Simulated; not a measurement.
In PBEsol (plane waves, PAW), Nb in the bcc (W type) structure (Im-3m) relaxes to a = 3.270 Å.

Electronic character: metallic (no gap).

Measured, for comparison: a (Å) 3.294 [static lattice; 0 K; as given in Daniel Mejia-Rodriguez, S. B. Trickey, Physical review. B. (2018), arXiv:1807.09216] against 3.270. The calculation is for a static lattice.

Symmetry was held in the PBEsol relaxation. The run is not spin-polarised. Spin–orbit coupling is left out wherever it is not named.

Potentials: the earlier of the program's two PAW sets. The files were generated under PBE; for other functionals the program regenerates the frozen cores, and for LDA and PBEsol the local potential too.
